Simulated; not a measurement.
Q: BeSe (zinc blende, space group No. 216) is relaxed with plane-wave PAW PBE. What lattice parameters of the conventional cell result?

A: a = 5.178 Å.

Q: Is it a metal or does it have a gap at this level?

A: A gap of 2.67 eV, indirect.

Measured, for comparison: gap (eV) 4.00 [temperature not stated; as given in arXiv:1807.05623] against 2.67; a (Å) 5.139 [temperature not stated; as given in Fabio Bernardini, Maria Peressi, Vincenzo Fiorentini, Physical review. B, Condensed matter (2000), arXiv:cond-mat/0007180] against 5.178. The calculation is for a static lattice.

Space group F-43m (zinc blende). The PBE relaxation kept the symmetry of its start; phonons on a q-mesh show no instability. Scalar-relativistic: spin–orbit coupling is off unless named, which matters more the heavier the elements.

Potentials: the later of the program's two PAW sets.
